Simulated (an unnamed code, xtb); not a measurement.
# C5H12O (2-methyl-2-butanol): methods side by side

C5H12O has 18 atoms, charge 0, and is taken as a singlet. As SMILES, `CCC(C)(C)O`. The shape is that of a PBE0-D4/def2-TZVP optimisation. This is one conformer, not always the lowest.

Each level gives the atomisation enthalpy at 298 K (kJ/mol). The values are calculated. The thermal term (zero-point and 298 K enthalpy, harmonic and unscaled) is that of GFN1-xTB; the spin-orbit lowering of the free atoms at 298 K, 0.5 kJ/mol by their spectra, is taken off.

**The experiment to reproduce.** CRC Handbook of Chemistry and Physics gives the atomisation enthalpy at 298 K of the gas as 6779 kJ/mol.

| level | kind | program | value (kJ/mol) | computed − measured | CPU time (all runs) |
| --- | --- | --- | --- | --- | --- |
| HF/6-31G* (spherical functions) | Hartree–Fock | unnamed code | 4959 | -1820 | 7 s |
| SVWN5/6-31G* (spherical functions) | LDA | unnamed code | 7783 | +1004 | 11 s |
| PBE/6-31G* (spherical functions) | GGA | unnamed code | 6890 | +111 | 16 s |
| r2SCAN/6-31G* (spherical functions) | meta-GGA | unnamed code | 6764 | -15 | 32 s |
| B3LYP/6-31G* (spherical functions) | global hybrid | unnamed code | 6727 | -52 | 18 s |
| PBE0/6-31G* (spherical functions) | global hybrid | unnamed code | 6788 | +9 | 18 s |
| CAM-B3LYP/6-31G* (spherical functions) | range-separated hybrid | unnamed code | 6797 | +18 | 19 s |
| wB97M-V/6-31G* (spherical functions) | range-separated hybrid | unnamed code | 6860 | +81 | 3 min |
| MP2/6-31G* (spherical functions) | perturbation theory | unnamed code | 6233 | -546 | 8.3 s |
| CCSD/6-31G* (spherical functions) | coupled cluster or CI | unnamed code | 6121 | -658 | 57 s |

Nearest: PBE0/6-31G* (spherical functions) (+9 kJ/mol); farthest: HF/6-31G* (spherical functions) (-1820 kJ/mol). Computed less measured by kind, in kJ/mol (of the ab initio rows, those in 6-31G*): Hartree–Fock -1820; LDA +1004; GGA +111; meta-GGA -15; global hybrid -52 to +9; range-separated hybrid +18 to +81; perturbation theory -546; coupled cluster or CI -658. In a finite basis correlated wave-function methods underbind, so their errors here aren't those of the basis-set limit. CPU times are rough (shared hosts, several kinds of processor and program).

Hardware used for the timed runs behind this: one thread of Arm Neoverse V1. The machines were shared, and the unnamed code was a development build.
